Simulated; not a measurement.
# AlH₄ (doublet): correlated methods under varied settings at distance Al1–H5 = 1.290 Å

Aim: run AlH₄ (doublet) at one geometry under a spread of methods and options, and see what each costs and gives.

Program: an electronic-structure code, Gaussian basis. Level of theory: the settings change from run to run. These are calculated values, not measurements.

32 further runs of the same task are left out: 8 for a known fault of the program, 2 for a mislabelled method, 17 that didn't finish, 5 set aside as unsound or not needed.

### Step 1. The system

The geometry derives from a PBE0/def2-TZVP stationary point (not a proven minimum). One bond is set to the value named and the two fragments are kept rigid.

5 atoms, charge 0, spin multiplicity 2.

Atoms are counted from 1 here; the program's logs count them from 0.

Bond lengths: Al1–H4 1.595 Å, Al1–H5 1.290 Å, H2–H3 0.766 Å. Angles: H4–Al1–H5 120.0°.

Geometry (Å):

```xyz
5
charge 0, multiplicity 2
Al   -0.05490   -0.00844   -0.13318
H     0.45369   -0.00679    1.98536
H    -0.31210   -0.01750    1.95598
H     0.73826    1.37472   -0.18921
H     0.58988   -1.12444   -0.18697
```

### Step 2. CCSD on ROHF/6-31G*

The input, in.yaml:

```yaml
crystal:
  periodic: [false, false, false]
  atoms:
    - {symbol: Al, position_ang: [-0.054904, -0.008442, -0.133182]}
    - {symbol: H, position_ang: [0.453685, -0.006787, 1.985358]}
    - {symbol: H, position_ang: [-0.312103, -0.017495, 1.955975]}
    - {symbol: H, position_ang: [0.738264, 1.374721, -0.189211]}
    - {symbol: H, position_ang: [0.589884, -1.124442, -0.186967]}
basis:
  gaussian: {orbitals: "6-31G*"}
magnetization: {spin_polarized: false, initial_magnetization: 1}
correlation: {method: ccsd, electrons: all}
scf: {lower_state_search: off}
```

Command:

```console
dft run in.yaml --threads 1 --pin off --events-out ev --progress --plain --max-ram 2393MiB
```

What it wrote:

```text
Functional definition: HF
  name "HF"
  cite "Fock, Z. Phys. 61, 126 (1930) doi:10.1007/BF01340294"
  parent pbe
  exchange = exact_x
  correlation = 0
these checks for a lower state are left out or cut short: stability, starts, cluster_reference, orbital_swaps, neighbouring_geometries, increment
293 factors; integrals over basis functions are off by at most 1.2e-3 eV
mean field evaluation 1: about -6641.3992 eV, gradient 9.6e0 eV
mean field evaluation 2: about -6641.4138 eV, gradient 9.6e0 eV
mean field evaluation 4: about -6642.1266 eV, gradient 3.5e-1 eV
mean field evaluation 8: about -6642.1285 eV, gradient 1.3e-4 eV
mean field -6642.12848377 eV, -244.0937195820 hartree, gradient 2.5e-6 eV, S^2 0.750000; 0 other end points of the search recorded, 0 dependent functions left out
reference -6642.12848377 eV, -244.0937195820 hartree; 9, 8 occupied and 18, 19 virtual orbitals, 293 factors
second order -1.85655556 eV of doubles, -0.01163558 eV of singles
cycle   1  -2.27766275 eV  change   -4.1e-1 eV  update   5.2e-2
cycle   2  -2.47266440 eV  change   -2.0e-1 eV  update   2.2e-2
cycle   3  -2.47552604 eV  change   -2.9e-3 eV  update   5.7e-3
cycle   4  -2.47638519 eV  change   -8.6e-4 eV  update   1.7e-3
cycle   5  -2.47627517 eV  change    1.1e-4 eV  update   6.6e-4
cycle   6  -2.47618296 eV  change    9.2e-5 eV  update   2.0e-4
cycle   7  -2.47626219 eV  change   -7.9e-5 eV  update   7.0e-5
cycle   8  -2.47627652 eV  change   -1.4e-5 eV  update   2.9e-5
cycle   9  -2.47626151 eV  change    1.5e-5 eV  update   1.2e-5
Total energy: -6644.60474527 eV, -244.1847205140 hartree
Checks for a lower state left out: stability, starts, cluster_reference, orbital_swaps, neighbouring_geometries, increment
```

It took 0.27 s on 1 thread of Arm Neoverse V2, shared host.

From the report: correlation -2.4763 eV; T1 0.011; largest double amplitude 0.03.

### Step 3. BCCD(T) on UHF/6-31G

Edit in.yaml of step 2 so:

```diff
@@ -9,5 +9,6 @@
 basis:
-  gaussian: {orbitals: "6-31G*"}
-magnetization: {spin_polarized: false, initial_magnetization: 1}
-correlation: {method: ccsd, electrons: all}
+  gaussian: {orbitals: 6-31G}
+magnetization: {spin_polarized: true, initial_magnetization: 1}
+correlation: {method: bccd_t, electrons: all}
 scf: {lower_state_search: off}
+output: {forces: true}
```

Same command.

What it wrote:

```text
Functional definition: HF
  name "HF"
  cite "Fock, Z. Phys. 61, 126 (1930) doi:10.1007/BF01340294"
  parent pbe
  exchange = exact_x
  correlation = 0
these checks for a lower state are left out or cut short: starts, cluster_reference, orbital_swaps, neighbouring_geometries, increment
266 factors; integrals over basis functions are off by at most 1.1e-3 eV
mean field evaluation 1: about -6640.8481 eV, gradient 6.7e0 eV
mean field evaluation 2: about -6640.8510 eV, gradient 6.7e0 eV
mean field evaluation 4: about -6641.4679 eV, gradient 5.7e-1 eV
mean field evaluation 8: about -6641.4782 eV, gradient 2.9e-3 eV
mean field -6641.47816333 eV, -244.0698207469 hartree, gradient 6.7e-6 eV, S^2 0.751459; 0 other end points of the search recorded, 0 dependent functions left out
reference -6641.47816333 eV, -244.0698207469 hartree; 9, 8 occupied and 12, 13 virtual orbitals, 266 factors
second order -1.39322224 eV of doubles, -0.00000000 eV of singles
cycle   1  -1.75597176 eV  change   -3.6e-1 eV  update   4.9e-2
cycle   2  -1.93750403 eV  change   -1.8e-1 eV  update   2.1e-2
cycle   3  -1.93829580 eV  change   -7.9e-4 eV  update   4.7e-3
cycle   4  -1.93875518 eV  change   -4.6e-4 eV  update   1.5e-3
cycle   5  -1.93854024 eV  change    2.1e-4 eV  update   5.8e-4
cycle   6  -1.93849953 eV  change    4.1e-5 eV  update   1.8e-4
cycle   7  -1.93857295 eV  change   -7.3e-5 eV  update   6.6e-5
cycle   8  -1.93856980 eV  change    3.2e-6 eV  update   3.1e-5
cycle   9  -1.93855610 eV  change    1.4e-5 eV  update   1.3e-5
cycle  10  -1.93856084 eV  change   -4.7e-6 eV  update   4.3e-6
cycle  11  -1.93856245 eV  change   -1.6e-6 eV  update   1.8e-6
perturbative correction -0.01853738 eV, -0.0006812362 hartree
the calculation of the forces begins
Total energy: -6643.43526317 eV, -244.1417428393 hartree
Atom 0 at    -0.054904    -0.008442    -0.133182 Å, force    -4.120315     6.536654    -0.214002 eV/Å
Atom 1 at     0.453685    -0.006787     1.985358 Å, force    -0.335507    -0.004859     0.257169 eV/Å
Atom 2 at    -0.312103    -0.017495     1.955975 Å, force     0.362817     0.001540     0.303584 eV/Å
Atom 3 at     0.738264     1.374721    -0.189211 Å, force     0.169093     0.447784    -0.016541 eV/Å
Atom 4 at     0.589884    -1.124442    -0.186967 Å, force     3.923911    -6.981119    -0.330210 eV/Å
Dipole moment:    -0.056216    -0.101178     0.195452 e Å
Checks for a lower state left out: starts, cluster_reference, orbital_swaps, neighbouring_geometries, increment
```

Run time: 0.87 s. Hardware: 1 thread of Arm Neoverse V2, shared host.

From the report: ⟨S²⟩ of the determinant 0.751 (pure doublet: 0.75); correlation -1.9571 eV; largest double amplitude 0.04.

### Step 4. CCSDT on ROHF/6-31G*

Edit in.yaml of step 3 so:

```diff
@@ -9,6 +9,5 @@
 basis:
-  gaussian: {orbitals: 6-31G}
-magnetization: {spin_polarized: true, initial_magnetization: 1}
-correlation: {method: bccd_t, electrons: all}
-scf: {lower_state_search: off}
-output: {forces: true}
+  gaussian: {orbitals: "6-31G*"}
+magnetization: {spin_polarized: false, initial_magnetization: 1}
+correlation: {method: ccsdt, electrons: outside_noble_gas}
+accuracy: high
```

The command is unchanged.

What it wrote:

```text
Functional definition: HF
  name "HF"
  cite "Fock, Z. Phys. 61, 126 (1930) doi:10.1007/BF01340294"
  parent pbe
  exchange = exact_x
  correlation = 0
547 factors; integrals over basis functions are off by at most 3.2e-9 eV
mean field evaluation 1: about -6641.3898 eV, gradient 9.6e0 eV
mean field evaluation 2: about -6641.4114 eV, gradient 9.6e0 eV
mean field evaluation 4: about -6642.1269 eV, gradient 3.5e-1 eV
mean field evaluation 8: about -6642.1285 eV, gradient 1.3e-4 eV
mean field evaluation 16: about -6641.3898 eV, gradient 9.6e0 eV
mean field evaluation 32: about -6638.9319 eV, gradient 6.9e-2 eV
mean field -6642.12849897 eV, -244.0937201406 hartree, gradient 1.0e-8 eV, S^2 0.750000; 1 other end points of the search recorded, 0 dependent functions left out
mean field evaluation 64: about -6642.1451 eV, gradient 2.5e-3 eV
determinant -6642.12849897 eV, -244.0937201406 hartree, with singles and doubles -6644.37733091 eV, -244.1763631903 hartree
determinant -6638.93172694 eV, -243.9762409357 hartree, with singles and doubles -6641.45752844 eV, -244.0690624286 hartree
5 core orbitals not correlated: weight in the atoms' cores, before any rotation towards them, 1.000 or more for the frozen orbitals, at most 0.000 for the correlated occupied ones
reference -6642.12849897 eV, -244.0937201406 hartree; 4, 3 occupied and 18, 19 virtual orbitals, 547 factors
second order -1.62989659 eV of doubles, -0.01123628 eV of singles
cycle   1  -2.05209431 eV  change   -4.1e-1 eV  update   5.4e-2
cycle   2  -2.27582344 eV  change   -2.2e-1 eV  update   2.4e-2
cycle   3  -2.28776128 eV  change   -1.2e-2 eV  update   7.0e-3
cycle   4  -2.28894757 eV  change   -1.2e-3 eV  update   2.3e-3
cycle   5  -2.28857281 eV  change    3.7e-4 eV  update   9.4e-4
cycle   6  -2.28854616 eV  change    2.7e-5 eV  update   3.3e-4
cycle   7  -2.28869578 eV  change   -1.5e-4 eV  update   1.3e-4
cycle   8  -2.28871886 eV  change   -2.3e-5 eV  update   5.0e-5
cycle   9  -2.28868789 eV  change    3.1e-5 eV  update   2.2e-5
cycle  10  -2.28869172 eV  change   -3.8e-6 eV  update   9.0e-6
cycle  11  -2.28869325 eV  change   -1.5e-6 eV  update   3.9e-6
cycle  12  -2.28869443 eV  change   -1.2e-6 eV  update   1.6e-6
cycle  13  -2.28869347 eV  change    9.6e-7 eV  update   7.7e-7
cycle  14  -2.28869275 eV  change    7.2e-7 eV  update   3.3e-7
cycle  15  -2.28869277 eV  change   -2.5e-8 eV  update   1.4e-7
cycle  16  -2.28869295 eV  change   -1.8e-7 eV  update   7.1e-8
cycle  17  -2.28869300 eV  change   -4.2e-8 eV  update   3.1e-8
cycle  18  -2.28869298 eV  change    1.3e-8 eV  update   1.7e-8
cycle  19  -2.28869298 eV  change    7.7e-9 eV  update   1.5e-8
cycle  20  -2.28869297 eV  change    3.2e-9 eV  update   6.6e-9
cycle  21  -2.28869297 eV  change    4.6e-9 eV  update   2.9e-9
cycle  22  -2.28869297 eV  change   7.2e-10 eV  update   1.1e-9
cycle  23  -2.28869297 eV  change  -2.4e-10 eV  update  4.0e-10
Total energy: -6644.41719193 eV, -244.1778280558 hartree
```

It took 1.6 s on 1 thread of Arm Neoverse V2, shared host.

From the report: correlation -2.2887 eV; T1 0.017; largest double amplitude 0.03.

### Step 5. NEVPT4(SD)(1,3)/cc-pVDZ

Edit in.yaml of step 4 so:

```diff
@@ -9,5 +9,5 @@
 basis:
-  gaussian: {orbitals: "6-31G*"}
+  gaussian: {orbitals: cc-pVDZ, fitting: {mean_field: def2-universal-jkfit}}
 magnetization: {spin_polarized: false, initial_magnetization: 1}
-correlation: {method: ccsdt, electrons: outside_noble_gas}
-accuracy: high
+correlation: {method: fic_nevpt4_sd, electrons: outside_noble_gas, active_space: {window: {electrons: 1, orbitals: 3}, states: [{multiplicity: 2, weights: [1, 1, 0.5]}]}}
+scf: {lower_state_search: light}
```

The command is unchanged.

What it wrote:

```text
Functional definition: HF
  name "HF"
  cite "Fock, Z. Phys. 61, 126 (1930) doi:10.1007/BF01340294"
  parent pbe
  exchange = exact_x
  correlation = 0
200 factors; integrals over basis functions are off by at most 4.0e-1 eV
mean field evaluation 1: about -6641.9330 eV, gradient 9.8e0 eV
mean field evaluation 2: about -6642.6719 eV, gradient 2.5e0 eV
mean field evaluation 4: about -6642.7570 eV, gradient 9.5e-2 eV
mean field -6642.75715437 eV, -244.1168228004 hartree, gradient 7.4e-7 eV, S^2 0.750000; 0 other end points of the search recorded, 0 dependent functions left out
reference -6642.75715437 eV, -244.1168228004 hartree; 9, 8 occupied and 29, 30 virtual orbitals, 200 factors
state -6642.69991563 eV, -244.1147193155 hartree
state -6639.55936655 eV, -243.9993062659 hartree
state -6637.07439011 eV, -243.9079850659 hartree
state -6642.69991563 eV, -244.1147193155 hartree; corrected -6645.87895030 eV, -244.2315466850 hartree
state -6639.55936655 eV, -243.9993062659 hartree; corrected -6642.95749419 eV, -244.1241851533 hartree
state -6637.07439011 eV, -243.9079850659 hartree; corrected -6640.31771053 eV, -244.0271748929 hartree
Total energy: -6643.59811990 eV, -244.1477277139 hartree
```

It took 0.3 s on 1 thread of Arm Neoverse V2, shared host.

From the report: 3 determinants; active occupations (of the averaged states) 0.40, 0.40, 0.20.

(Continued in part 2 of 2.)
